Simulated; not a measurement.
# NaO+ (triplet): the correlation ladder at distance O1–Na2 = 2.027 Å, cc-pVDZ

Aim: climb from Hartree-Fock through coupled cluster and multireference methods for NaO+ (triplet) at one geometry and basis, and see what each rung misses.

Method: cc-pVDZ, core rule «outside noble gas», up to 6 orbitals frozen; program: unnamed code, Gaussian basis.

The runs, in order: UHF; CCSD(T) on ROHF; CCSD(T) on UHF; BCCD(T) on ROHF; CISD as a restricted active space (open shells left free, so some higher excitations enter); CCSDT(Q) on ROHF; CCSDT(Q) on UHF; CASSCF and MRCISD+Q, 4 electrons in 4 orbitals; CASSCF and NEVPT2, 4 electrons in 4 orbitals; Full CI.

79 further runs of the same task are left out: 65 for a known fault of the program, 11 that didn't finish, 3 set aside as unsound or not needed. Runs told in other sessions of the task aren't counted.

## (1) The geometry

The geometry derives from a PBE0/def2-TZVP stationary point (not a proven minimum). One bond is set to the value named and the two fragments are kept rigid.

2 atoms, charge 1, spin multiplicity 3.

Atoms are counted from 1 here; the program's logs count them from 0.

Bond lengths: O1–Na2 2.027 Å.

Geometry (Å):

| atom | x (Å) | y (Å) | z (Å) |
| --- | --- | --- | --- |
| O1 | 0.0000 | 0.0000 | 0.0000 |
| Na2 | 0.0000 | 0.0000 | 2.0270 |

In the tables R marks a restricted open-shell determinant and U an unrestricted one; 'pair' is the active space of 4 electrons in 4 orbitals; energies count from the table's Hartree-Fock row.

## (2) UHF

in.yaml reads:

```yaml
crystal:
  periodic: [false, false, false]
  atoms:
    - {symbol: O, position_ang: [0.000000, 0.000000, 0.000000]}
    - {symbol: Na, position_ang: [0.000000, 0.000000, 2.027000]}
basis:
  gaussian: {orbitals: cc-pVDZ}
total_charge: 1
magnetization: {spin_polarized: true, initial_magnetization: 2}
hamiltonian: {xc: hf}
output: {orbitals: {seedname: orbitals}}
```

The run is started by

```
dft run in.yaml --threads 1 --pin off --events-out ev --progress --plain --max-ram 2393MiB
```

What it wrote:

```text
Functional definition: HF
  name "HF"
  cite "Fock, Z. Phys. 61, 126 (1930) doi:10.1007/BF01340294"
  parent pbe
  exchange = exact_x
  correlation = 0
297 factors; integrals over basis functions are off by at most 6.4e-4 eV
mean field evaluation 1: about -6433.0543 eV, gradient 1.9e1 eV
mean field evaluation 2: about -6433.0635 eV, gradient 1.9e1 eV
mean field evaluation 4: about -6434.4339 eV, gradient 5.4e-1 eV
mean field evaluation 8: about -6434.4354 eV, gradient 2.4e-4 eV
mean field evaluation 16: about -6434.3027 eV, gradient 1.2e0 eV
mean field evaluation 32: about -6434.1510 eV, gradient 1.3e0 eV
mean field -6434.43539460 eV, -236.4611393346 hartree, gradient 7.4e-6 eV, S^2 2.005602; 3 other end points of the search recorded, 0 dependent functions left out
reference -6434.43539460 eV, -236.4611393346 hartree; 10, 8 occupied and 22, 24 virtual orbitals, 297 factors
Total energy: -6434.43539460 eV, -236.4611393346 hartree
```

Run time: 0.27 s. Hardware: 1 thread of Intel Xeon at 2.60GHz, shared host.

From the report: ⟨S²⟩ of the determinant 2.006 (pure triplet: 2.00).

## (3) CCSD(T) on ROHF

in.yaml reads:

```yaml
crystal:
  periodic: [false, false, false]
  atoms:
    - {symbol: O, position_ang: [0.000000, 0.000000, 0.000000]}
    - {symbol: Na, position_ang: [0.000000, 0.000000, 2.027000]}
basis:
  gaussian: {orbitals: cc-pVDZ}
total_charge: 1
magnetization: {spin_polarized: false, initial_magnetization: 2}
correlation: {method: ccsd_t, electrons: outside_noble_gas}
```

Same command.

What it wrote, shortened:

```text
Functional definition: HF
  name "HF"
  cite "Fock, Z. Phys. 61, 126 (1930) doi:10.1007/BF01340294"
  parent pbe
[...]
297 factors; integrals over basis functions are off by at most 6.4e-4 eV
[...]
mean field -6434.30068769 eV, -236.4561889470 hartree, gradient 1.4e-6 eV, S^2 2.000000; 7 other end points of the search recorded, 0 dependent functions left out
[...]
determinant -6434.30068769 eV, -236.4561889470 hartree, with singles and doubles -6437.61695276 eV, -236.5780594404 hartree
determinant -6434.03479448 eV, -236.4464175517 hartree, with singles and doubles -6437.36443914 eV, -236.5687797362 hartree
determinant -6434.30068769 eV, -236.4561889470 hartree, with singles and doubles -6437.64329780 eV, -236.5790276027 hartree
determinant -6434.03479448 eV, -236.4464175517 hartree, with singles and doubles -6437.39300036 eV, -236.5698293417 hartree
6 core orbitals not correlated: weight in the atoms' cores, before any rotation towards them, 0.962 or more for the frozen orbitals, at most 0.037 for the correlated occupied ones
reference -6434.30068769 eV, -236.4561889470 hartree; 4, 2 occupied and 22, 24 virtual orbitals, 297 factors
second order -2.82838875 eV of doubles, -0.09537254 eV of singles
cycle   1  -3.34260992 eV  change    1.8e-7 eV  update   2.7e-6
perturbative correction -0.02570509 eV, -0.0009446447 hartree
Total energy: -6437.66900270 eV, -236.5799722406 hartree
```

Wall time 0.99 s (1 thread of Intel Xeon at 2.60GHz, shared host).

From the report: correlation -3.3683 eV; T1 0.014; largest double amplitude 0.05.

## (4) CCSD(T) on UHF

Changes to in.yaml since step 3:

```diff
@@ -8,3 +8,3 @@
 total_charge: 1
-magnetization: {spin_polarized: false, initial_magnetization: 2}
+magnetization: {spin_polarized: true, initial_magnetization: 2}
 correlation: {method: ccsd_t, electrons: outside_noble_gas}
```

Launched as before.

What it wrote, shortened:

```text
Functional definition: HF
  name "HF"
  cite "Fock, Z. Phys. 61, 126 (1930) doi:10.1007/BF01340294"
  parent pbe
[...]
297 factors; integrals over basis functions are off by at most 6.4e-4 eV
[...]
mean field -6434.43539460 eV, -236.4611393346 hartree, gradient 2.4e-6 eV, S^2 2.005602; 7 other end points of the search recorded, 0 dependent functions left out
determinant -6434.43539460 eV, -236.4611393346 hartree, with singles and doubles -6437.62070564 eV, -236.5781973564 hartree
determinant -6434.17152898 eV, -236.4514424519 hartree, with singles and doubles -6437.36951720 eV, -236.5689663512 hartree
determinant -6434.43539460 eV, -236.4611393346 hartree, with singles and doubles -6437.64577402 eV, -236.5791186022 hartree
determinant -6434.17152898 eV, -236.4514424519 hartree, with singles and doubles -6437.39570474 eV, -236.5699287256 hartree
6 core orbitals not correlated: weight in the atoms' cores, before any rotation towards them, 0.956 or more for the frozen orbitals, at most 0.044 for the correlated occupied ones
reference -6434.43539460 eV, -236.4611393346 hartree; 4, 2 occupied and 22, 24 virtual orbitals, 297 factors
second order -2.79343105 eV of doubles, -0.00000000 eV of singles
cycle   1  -3.21037915 eV  change    2.7e-7 eV  update   3.0e-6
perturbative correction -0.02504417 eV, -0.0009203563 hartree
Total energy: -6437.67081792 eV, -236.5800389487 hartree
```

It took 0.9 s on 1 thread of Intel Xeon at 2.60GHz, shared host.

From the report: ⟨S²⟩ of the determinant 2.006 (pure triplet: 2.00); correlation -3.2354 eV; T1 0.006; largest double amplitude 0.05.

## (5) BCCD(T) on ROHF

Changes to in.yaml since step 4:

```diff
@@ -8,3 +8,3 @@
 total_charge: 1
-magnetization: {spin_polarized: true, initial_magnetization: 2}
-correlation: {method: ccsd_t, electrons: outside_noble_gas}
+magnetization: {spin_polarized: false, initial_magnetization: 2}
+correlation: {method: bccd_t, electrons: outside_noble_gas}
```

Launched as before.

What it wrote, shortened:

```text
Functional definition: HF
  name "HF"
  cite "Fock, Z. Phys. 61, 126 (1930) doi:10.1007/BF01340294"
  parent pbe
[...]
297 factors; integrals over basis functions are off by at most 6.4e-4 eV
[...]
mean field -6434.30068769 eV, -236.4561889470 hartree, gradient 1.4e-6 eV, S^2 2.000000; 7 other end points of the search recorded, 0 dependent functions left out
[...]
determinant -6434.30068769 eV, -236.4561889470 hartree, with singles and doubles -6437.61695276 eV, -236.5780594404 hartree
determinant -6434.03479448 eV, -236.4464175517 hartree, with singles and doubles -6437.36443914 eV, -236.5687797362 hartree
determinant -6434.30068769 eV, -236.4561889470 hartree, with singles and doubles -6437.64329780 eV, -236.5790276027 hartree
determinant -6434.03479448 eV, -236.4464175517 hartree, with singles and doubles -6437.39300036 eV, -236.5698293417 hartree
6 core orbitals not correlated: weight in the atoms' cores, before any rotation towards them, 0.962 or more for the frozen orbitals, at most 0.037 for the correlated occupied ones
reference -6434.30068769 eV, -236.4561889470 hartree; 4, 2 occupied and 22, 24 virtual orbitals, 297 factors
second order -2.82838875 eV of doubles, -0.09537254 eV of singles
cycle   1  -3.34242827 eV  change    1.8e-4 eV  update   2.1e-3
[...]
cycle   7  -3.34167554 eV  change    1.4e-6 eV  update   3.2e-6
perturbative correction -0.02669524 eV, -0.0009810318 hartree
Total energy: -6437.66905846 eV, -236.5799742897 hartree
```

It took 1.1 s on 1 thread of Intel Xeon at 2.60GHz, shared host.

From the report: correlation -3.3684 eV; largest double amplitude 0.05.

## (6) CISD as a restricted active space (open shells left free, so some higher excitations enter)

Changes to in.yaml since step 5:

```diff
@@ -9,2 +9,2 @@
 magnetization: {spin_polarized: false, initial_magnetization: 2}
-correlation: {method: bccd_t, electrons: outside_noble_gas}
+correlation: {active_space: {ras: {orbitals: [2, 2, 22], electrons: 6, max_holes: 2, max_particles: 2}, fixed_orbitals: true}}
```

The command is unchanged.

What it wrote:

```text
Functional definition: HF
  name "HF"
  cite "Fock, Z. Phys. 61, 126 (1930) doi:10.1007/BF01340294"
  parent pbe
  exchange = exact_x
  correlation = 0
297 factors; integrals over basis functions are off by at most 6.4e-4 eV
mean field evaluation 1: about -6433.2031 eV, gradient 2.3e1 eV
mean field evaluation 2: about -6433.2121 eV, gradient 2.3e1 eV
mean field evaluation 4: about -6434.2934 eV, gradient 1.4e0 eV
mean field evaluation 8: about -6434.3007 eV, gradient 1.4e-3 eV
mean field evaluation 16: about -6434.0348 eV, gradient 9.2e-7 eV
mean field evaluation 32: about -6434.0348 eV, gradient 1.1e-1 eV
mean field -6434.30068769 eV, -236.4561889470 hartree, gradient 1.4e-6 eV, S^2 2.000000; 7 other end points of the search recorded, 0 dependent functions left out
reference -6434.30068769 eV, -236.4561889470 hartree; 10, 8 occupied and 22, 24 virtual orbitals, 297 factors
state -6437.57964747 eV, -236.5766884962 hartree
Total energy: -6437.57964747 eV, -236.5766884962 hartree
```

It took 0.72 s on 1 thread of Intel Xeon at 2.60GHz, shared host.

From the report: 5,020 determinants.

## (7) CCSDT(Q) on ROHF

Changes to in.yaml since step 6:

```diff
@@ -9,2 +9,2 @@
 magnetization: {spin_polarized: false, initial_magnetization: 2}
-correlation: {active_space: {ras: {orbitals: [2, 2, 22], electrons: 6, max_holes: 2, max_particles: 2}, fixed_orbitals: true}}
+correlation: {method: ccsdt_q, electrons: outside_noble_gas}
```

Launched as before.

What it wrote, shortened:

```text
Functional definition: HF
  name "HF"
  cite "Fock, Z. Phys. 61, 126 (1930) doi:10.1007/BF01340294"
  parent pbe
[...]
536 factors; integrals over basis functions are off by at most 1.5e-7 eV
[...]
mean field -6434.30072754 eV, -236.4561904113 hartree, gradient 1.7e-6 eV, S^2 2.000000; 9 other end points of the search recorded, 0 dependent functions left out
[...]
determinant -6434.30072754 eV, -236.4561904113 hartree, with singles and doubles -6437.61699747 eV, -236.5780610834 hartree
determinant -6434.03485035 eV, -236.4464196049 hartree, with singles and doubles -6437.36450192 eV, -236.5687820433 hartree
determinant -6434.30072754 eV, -236.4561904113 hartree, with singles and doubles -6437.64334241 eV, -236.5790292422 hartree
determinant -6434.03485035 eV, -236.4464196049 hartree, with singles and doubles -6437.39306247 eV, -236.5698316239 hartree
[...]
6 core orbitals not correlated: weight in the atoms' cores, before any rotation towards them, 0.962 or more for the frozen orbitals, at most 0.037 for the correlated occupied ones
reference -6434.30072754 eV, -236.4561904113 hartree; 4, 2 occupied and 22, 24 virtual orbitals, 536 factors
second order -2.82839712 eV of doubles, -0.09537224 eV of singles
cycle   1  -3.26098270 eV  change   -3.4e-1 eV  update   2.9e-2
[...]
cycle  17  -3.37247971 eV  change    3.7e-9 eV  update   7.4e-7
perturbative correction -0.00170281 eV, -0.0000625771 hartree
Total energy: -6437.67491005 eV, -236.5801893315 hartree
```

It took 3.6 s on 1 thread of Intel Xeon at 2.60GHz, shared host.

From the report: correlation -3.3742 eV; T1 0.014; largest double amplitude 0.05.

[end of part 1 of 2]
